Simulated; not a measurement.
**SiNH4 (doublet): one geometry, many settings at a displaced geometry (v2)**

Aim: run SiNH4 (doublet) at one geometry under a spread of methods and options, and see what each costs and gives.

Method: the settings change from run to run; program: unnamed code, Gaussian basis.

21 further runs of the same task are left out: 1 for a known fault of the program, 11 that didn't finish, 9 set aside as unsound or not needed.

## 1. What is computed

The geometry is a PBE0/def2-TZVP stationary point (not a proven minimum) with its atoms shifted at random (size 0.100 Å).

6 atoms, charge 0, spin multiplicity 2.

Atoms are counted from 1 here; the program's logs count them from 0.

Bond lengths: Si1–N2 1.702 Å, Si1–H3 1.477 Å, Si1–H4 1.435 Å, N2–H5 1.136 Å, N2–H6 0.959 Å. Angles: N2–Si1–H3 110.7°, N2–Si1–H4 111.5°, H3–Si1–H4 111.0°, Si1–N2–H5 122.8°, Si1–N2–H6 129.3°, H5–N2–H6 106.9°.

## 2. MP2 on UHF/6-31G*

Input file in.yaml:

```yaml
crystal:
  periodic: [false, false, false]
  atoms:
    - {symbol: Si, position_ang: [-0.036730, 0.003576, 0.594385]}
    - {symbol: N, position_ang: [0.001824, 0.011950, -1.107122]}
    - {symbol: H, position_ang: [0.544819, -1.247298, 1.123482]}
    - {symbol: H, position_ang: [0.627928, 1.151082, 1.141696]}
    - {symbol: H, position_ang: [-0.154089, -0.924950, -1.730632]}
    - {symbol: H, position_ang: [-0.020559, 0.755460, -1.711666]}
basis:
  gaussian: {orbitals: "6-31G*", fitting: {mean_field: def2-universal-jkfit}}
magnetization: {spin_polarized: true, initial_magnetization: 1}
correlation: {method: mp2, electrons: outside_noble_gas}
accuracy: high
```

On the command line:

```console
dft run in.yaml --threads 1 --pin off --events-out ev --progress --plain --max-ram 2393MiB
```

What it wrote:

```text
Functional definition: HF
  name "HF"
  cite "Fock, Z. Phys. 61, 126 (1930) doi:10.1007/BF01340294"
  parent pbe
  exchange = exact_x
  correlation = 0
277 factors; integrals over basis functions are off by at most 7.9e-2 eV
mean field evaluation 1: about -9403.5779 eV, gradient 1.9e1 eV
mean field evaluation 2: about -9404.9693 eV, gradient 1.0e1 eV
mean field evaluation 4: about -9405.4721 eV, gradient 4.3e-1 eV
mean field evaluation 8: about -9405.4776 eV, gradient 2.2e-8 eV
mean field -9405.47757797 eV, -345.6449257285 hartree, gradient 2.2e-8 eV, S^2 0.754581; 0 other end points of the search recorded, 0 dependent functions left out
6 core orbitals not correlated: weight in the atoms' cores, before any rotation towards them, 1.000 or more for the frozen orbitals, at most 0.000 for the correlated occupied ones
reference -9405.47757797 eV, -345.6449257285 hartree; 7, 6 occupied and 29, 30 virtual orbitals, 277 factors
second order -6.36984339 eV of doubles, -0.00000000 eV of singles
Total energy: -9411.84742135 eV, -345.8790131555 hartree
```

Run time: 0.21 s. Hardware: 1 thread of Arm Neoverse V1, shared host.

From the report: ⟨S²⟩ of the determinant 0.755 (pure doublet: 0.75).

## 3. HF/cc-pVDZ

Edit in.yaml of step 2 so:

```diff
@@ -10,5 +10,6 @@
 basis:
-  gaussian: {orbitals: "6-31G*", fitting: {mean_field: def2-universal-jkfit}}
+  gaussian: {orbitals: cc-pVDZ}
 magnetization: {spin_polarized: true, initial_magnetization: 1}
-correlation: {method: mp2, electrons: outside_noble_gas}
-accuracy: high
+hamiltonian: {xc: hf}
+scf: {lower_state_search: full}
+output: {forces: true, orbitals: {seedname: orbitals}}
```

Same command.

What it wrote (excerpt; [...] marks lines left out):

```text
Functional definition: HF
  name "HF"
  cite "Fock, Z. Phys. 61, 126 (1930) doi:10.1007/BF01340294"
  parent pbe
[...]
492 factors; integrals over basis functions are off by at most 1.2e-3 eV
[...]
mean field -9406.10180188 eV, -345.6678655344 hartree, gradient 4.9e-5 eV, S^2 0.755451; 3 other end points of the search recorded, 0 dependent functions left out
[...]
reference -9406.10180188 eV, -345.6678655344 hartree; 13, 12 occupied and 39, 40 virtual orbitals, 492 factors
Total energy: -9406.10180188 eV, -345.6678655344 hartree
Atom 0 at    -0.036730     0.003576     0.594385 Å, force    -1.114138    -0.725299     0.543072 eV/Å
Atom 1 at     0.001824     0.011950    -1.107122 Å, force    -0.254277    -5.737836    -2.337591 eV/Å
Atom 2 at     0.544819    -1.247298     1.123482 Å, force     0.209745    -0.225010    -0.018379 eV/Å
Atom 3 at     0.627928     1.151082     1.141696 Å, force     0.666028     0.953948     0.307156 eV/Å
Atom 4 at    -0.154089    -0.924950    -1.730632 Å, force     0.579371     3.580470     2.745317 eV/Å
Atom 5 at    -0.020559     0.755460    -1.711666 Å, force    -0.086729     2.153727    -1.239574 eV/Å
Dipole moment:    -0.046239    -0.007250    -0.324252 e Å
```

Run time: 0.78 s. Hardware: 1 thread of Arm Neoverse V1, shared host.

From the report: ⟨S²⟩ of the determinant 0.755 (pure doublet: 0.75).

## 4. NEVPT4(SD)(3,2)/6-31G

Edit in.yaml of step 3 so:

```diff
@@ -10,6 +10,4 @@
 basis:
-  gaussian: {orbitals: cc-pVDZ}
-magnetization: {spin_polarized: true, initial_magnetization: 1}
-hamiltonian: {xc: hf}
-scf: {lower_state_search: full}
-output: {forces: true, orbitals: {seedname: orbitals}}
+  gaussian: {orbitals: 6-31G}
+magnetization: {spin_polarized: false, initial_magnetization: 1}
+correlation: {method: fic_nevpt4_sd, electrons: valence, active_space: {window: {electrons: 3, orbitals: 2}}}
```

Launched as before.

What it wrote:

```text
Functional definition: HF
  name "HF"
  cite "Fock, Z. Phys. 61, 126 (1930) doi:10.1007/BF01340294"
  parent pbe
  exchange = exact_x
  correlation = 0
400 factors; integrals over basis functions are off by at most 2.3e-4 eV
mean field evaluation 1: about -9402.1583 eV, gradient 2.6e1 eV
mean field evaluation 2: about -9402.1605 eV, gradient 2.6e1 eV
mean field evaluation 4: about -9403.7618 eV, gradient 2.4e0 eV
mean field evaluation 8: about -9403.7871 eV, gradient 2.5e-4 eV
mean field -9403.78705879 eV, -345.5828002947 hartree, gradient 9.0e-7 eV, S^2 0.750000; 0 other end points of the search recorded, 0 dependent functions left out
reference -9403.78705879 eV, -345.5828002947 hartree; 13, 12 occupied and 17, 18 virtual orbitals, 400 factors
state -9403.78705879 eV, -345.5828002947 hartree
state -9403.78705879 eV, -345.5828002947 hartree; corrected -9408.63666212 eV, -345.7610199300 hartree
WARN: 1 active orbitals are nearly empty or full. The corrections depend on them more than the energy does, and are more stable in an active space without them
Total energy: -9408.63666212 eV, -345.7610199300 hartree
```

Run time: 0.66 s. Hardware: 1 thread of Arm Neoverse V1, shared host.

From the report: 2 determinants; active occupations 2.00, 1.00. The report marks this result as in doubt.

## 5. CCSD/STO-3G

Edit in.yaml of step 4 so:

```diff
@@ -10,4 +10,7 @@
 basis:
-  gaussian: {orbitals: 6-31G}
-magnetization: {spin_polarized: false, initial_magnetization: 1}
-correlation: {method: fic_nevpt4_sd, electrons: valence, active_space: {window: {electrons: 3, orbitals: 2}}}
+  gaussian: {orbitals: STO-3G, fitting: {mean_field: def2-universal-jkfit}}
+magnetization: {spin_polarized: true, initial_magnetization: 1}
+hamiltonian: {xc: {name: PBE}}
+correlation: {method: ccsd, electrons: outside_noble_gas}
+accuracy: high
+output: {forces: true}
```

Launched as before.

What it wrote (excerpt; [...] marks lines left out):

```text
Functional definition: PBE
  name "PBE"
  cite "Perdew, Burke & Ernzerhof, Phys. Rev. Lett. 77, 3865 (1996) doi:10.1103/PhysRevLett.77.3865"
  parent pbe
[...]
277 factors; integrals over basis functions are off by at most 7.5e-3 eV
[...]
mean field -9312.70485161 eV, -342.2355909188 hartree, gradient 2.7e-8 eV, S^2 0.750342; 0 other end points of the search recorded, 0 dependent functions left out
6 core orbitals not correlated: weight in the atoms' cores, before any rotation towards them, 0.999 or more for the frozen orbitals, at most 0.000 for the correlated occupied ones
reference -9294.77677145 eV, -341.5767461248 hartree; 7, 6 occupied and 5, 6 virtual orbitals, 277 factors
second order -2.34849883 eV of doubles, -0.21818140 eV of singles
cycle   1  -2.93527688 eV  change   -3.8e-1 eV  update   6.0e-2
[...]
cycle  21  -3.19762218 eV  change   1.7e-10 eV  update  9.5e-10
[...]
Total energy: -9297.97439363 eV, -341.6942565723 hartree
Atom 0 at    -0.036730     0.003576     0.594385 Å, force    -1.453371    -0.817606     1.383403 eV/Å
Atom 1 at     0.001824     0.011950    -1.107122 Å, force     0.343888    -7.212725    -0.300165 eV/Å
Atom 2 at     0.544819    -1.247298     1.123482 Å, force     0.194475     0.475735    -0.447626 eV/Å
Atom 3 at     0.627928     1.151082     1.141696 Å, force     0.677980     0.384506    -0.115431 eV/Å
Atom 4 at    -0.154089    -0.924950    -1.730632 Å, force     0.435969     2.897352     2.314153 eV/Å
Atom 5 at    -0.020559     0.755460    -1.711666 Å, force    -0.198942     4.272738    -2.834334 eV/Å
Dipole moment:    -0.123611     0.015718    -0.136267 e Å
```

It took 5 s on 1 thread of Arm Neoverse V1, shared host.

From the report: ⟨S²⟩ of the determinant 0.750 (pure doublet: 0.75); correlation -3.1976 eV; T1 0.021; largest double amplitude 0.05. The orbitals are Kohn-Sham ones, so correlation energy and T1 don't compare with those on Hartree-Fock orbitals.

## 6. CCSD/6-31G

Edit in.yaml of step 5 so:

```diff
@@ -10,7 +10,5 @@
 basis:
-  gaussian: {orbitals: STO-3G, fitting: {mean_field: def2-universal-jkfit}}
-magnetization: {spin_polarized: true, initial_magnetization: 1}
-hamiltonian: {xc: {name: PBE}}
-correlation: {method: ccsd, electrons: outside_noble_gas}
-accuracy: high
-output: {forces: true}
+  gaussian: {orbitals: 6-31G, fitting: {mean_field: def2-universal-jkfit}}
+magnetization: {spin_polarized: false, initial_magnetization: 1}
+hamiltonian: {xc: {name: r2SCAN}}
+correlation: {method: ccsd, electrons: outside_noble_gas, diis_vectors: 4}
```

Same command.

What it wrote (excerpt; [...] marks lines left out):

```text
Functional definition: r2SCAN
  name "r2SCAN"
  cite "Furness, Kaplan, Ning, Perdew & Sun, J. Phys. Chem. Lett. 11, 8208 (2020) doi:10.1021/acs.jpclett.0c02405"
  cite "Furness, Kaplan, Ning, Perdew & Sun, J. Phys. Chem. Lett. 11, 9248 (2020) doi:10.1021/acs.jpclett.0c03077"
  parent r2scan
[...]
277 factors; integrals over basis functions are off by at most 7.9e-2 eV
[...]
mean field -9427.90244866 eV, -346.4690245266 hartree, gradient 5.5e-6 eV, S^2 0.750000; 0 other end points of the search recorded, 0 dependent functions left out
6 core orbitals not correlated: weight in the atoms' cores, before any rotation towards them, 1.000 or more for the frozen orbitals, at most 0.000 for the correlated occupied ones
reference -9403.50948032 eV, -345.5725994741 hartree; 7, 6 occupied and 17, 18 virtual orbitals, 277 factors
second order -4.51825459 eV of doubles, -0.19060727 eV of singles
cycle   1  -4.90832927 eV  change   -2.1e-1 eV  update   6.1e-2
[...]
cycle  10  -5.16152276 eV  change    1.6e-6 eV  update   9.8e-6
Total energy: -9408.67100308 eV, -345.7622819370 hartree
```

Run time: 2.2 s. Hardware: 1 thread of Arm Neoverse V1, shared host.

From the report: correlation -5.1615 eV; T1 0.015; largest double amplitude 0.04. The orbitals are Kohn-Sham ones, so correlation energy and T1 don't compare with those on Hartree-Fock orbitals.

## 7. CCSD/cc-pVDZ

Edit in.yaml of step 6 so:

```diff
@@ -10,5 +10,7 @@
 basis:
-  gaussian: {orbitals: 6-31G, fitting: {mean_field: def2-universal-jkfit}}
-magnetization: {spin_polarized: false, initial_magnetization: 1}
+  gaussian: {orbitals: cc-pVDZ}
+magnetization: {spin_polarized: true, initial_magnetization: 1}
 hamiltonian: {xc: {name: r2SCAN}}
-correlation: {method: ccsd, electrons: outside_noble_gas, diis_vectors: 4}
+correlation: {method: ccsd, electrons: all}
+accuracy: high
+scf: {lower_state_search: full}
```

Same command.

What it wrote (excerpt; [...] marks lines left out):

```text
Functional definition: r2SCAN
  name "r2SCAN"
  cite "Furness, Kaplan, Ning, Perdew & Sun, J. Phys. Chem. Lett. 11, 8208 (2020) doi:10.1021/acs.jpclett.0c02405"
  cite "Furness, Kaplan, Ning, Perdew & Sun, J. Phys. Chem. Lett. 11, 9248 (2020) doi:10.1021/acs.jpclett.0c03077"
  parent r2scan
[...]
1189 factors; integrals over basis functions are off by at most 3.9e-9 eV
[...]
mean field -9429.68852931 eV, -346.5346617798 hartree, gradient 4.6e-8 eV, S^2 0.753354; 3 other end points of the search recorded, 0 dependent functions left out
reference -9405.74872075 eV, -345.6548900421 hartree; 13, 12 occupied and 39, 40 virtual orbitals, 1189 factors
second order -7.74112469 eV of doubles, -0.26127291 eV of singles
cycle   1  -8.30555634 eV  change   -3.1e-1 eV  update   6.3e-2
[...]
cycle  21  -8.57984091 eV  change  -7.9e-10 eV  update   2.9e-9
Total energy: -9414.32856166 eV, -345.9701933799 hartree
```

Wall time 32 s (1 thread of Arm Neoverse V1, shared host); peak memory 0.33 GiB.

From the report: ⟨S²⟩ of the determinant 0.753 (pure doublet: 0.75); correlation -8.5798 eV; T1 0.010; largest double amplitude 0.04. The orbitals are Kohn-Sham ones, so correlation energy and T1 don't compare with those on Hartree-Fock orbitals.

## 8. The runs in one table

Where basis and cores are those of an earlier UCCSDT(Q)/cc-pVDZ run (-9414.3190 eV), and the state is the same kind, the miss against it is given. † marks a result that the program doubts.

```
                            level         correlated  functions  energy (eV)  from UCCSDT(Q) (meV)    time
                MP2 on UHF/6-31G*  outside noble gas         42   -9411.8474                        0.21 s
                       HF/cc-pVDZ                            52   -9406.1018                8217.2  0.78 s
          NEVPT4(SD)(3,2)/6-31G †            valence         30   -9408.6367                        0.66 s
    CCSD/STO-3G (on PBE orbitals)  outside noble gas         18   -9297.9744                           5 s
  CCSD/6-31G (on r2SCAN orbitals)  outside noble gas         30   -9408.6710                         2.2 s
CCSD/cc-pVDZ (on r2SCAN orbitals)                all         52   -9414.3286                          32 s
```

## 9. Outcome

```
quantity                                    value
    runs                                        6
quickest                MP2 on UHF/6-31G*, 0.21 s
 slowest  CCSD/cc-pVDZ (on r2SCAN orbitals), 32 s
```

What this shows: Total energies in different bases, with other cores or another treatment of relativity can't be set against each other. CCSD/cc-pVDZ (on r2SCAN orbitals) took 153 times as long as MP2 on UHF/6-31G*; the jobs differ in more than the method. Hartree-Fock, CASSCF and CASCI lack dynamic correlation by design.
